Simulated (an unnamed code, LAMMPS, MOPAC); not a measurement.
## α-quartz (SiO2): properties by level of theory

Reference values: lattice constant a 4.914 Å (measured, 298 K, not corrected to a static lattice; as tabulated in Sutter and Yavaş (2016), arXiv:1612.07049); lattice parameter c 5.405 Å (measured, 298 K, not corrected to a static lattice; as tabulated in Sutter and Yavaş (2016), arXiv:1612.07049).

```
level (code)                                    equilibrium lattice constant a (Å)  lattice parameter c (Å)
----------------------------------------------  ----------------------------------  -----------------------
ionic model teter-deng-du (rigid ions, LAMMPS)                               5.029                    5.545
PM3 semi-empirical Hartree-Fock (MOPAC)                                      4.824                    5.746
BLYP (unnamed code)                                                                5.087                    5.573
revPBE (unnamed code)                                                                  …                    5.571
PBE-D3(BJ) (unnamed code)                                                              …                        …
```

Problem. Some entries are withheld; supply them.

Solution. 
- revPBE (unnamed code), equilibrium lattice constant a (Å): 5.091
- PBE-D3(BJ) (unnamed code), equilibrium lattice constant a (Å): 4.917
- PBE-D3(BJ) (unnamed code), lattice parameter c (Å): 5.423

Differences from the reference values (errors of the level alone only where the reference is corrected to a static lattice):

```csv
level,lattice constant a (%),lattice parameter c (%)
ionic model teter-deng-du,+2.34,+2.59
PM3 semi-empirical Hartree-Fock (MOPAC),-1.83,+6.31
BLYP,+3.52,+3.11
revPBE,+3.60,+3.07
PBE-D3(BJ),+0.06,+0.33
```

Nearest: lattice constant a, not ranked (reference at room or unstated temperature); lattice parameter c, not ranked (reference at room or unstated temperature).

Empirical potentials (ionic model teter-deng-du) are fitted to chosen data: where that held the value shown, agreement is built in, and what lay outside the fit can be far off.

Caveats: the cell is over a tenth larger than the published one: the level's own overestimate first of all, though another phase or state, or a fault of the published cell, is possible (BLYP, revPBE); the method was fitted mainly to molecules (PM3 semi-empirical Hartree-Fock (MOPAC)); the run uses a supercell at the zone centre in place of a k mesh (PM3 semi-empirical Hartree-Fock (MOPAC)). The unnamed code's density-functional and Hartree–Fock values are scalar-relativistic unless marked +SOC, with PAW data made under PBE.

Differences are worked out from the printed values.
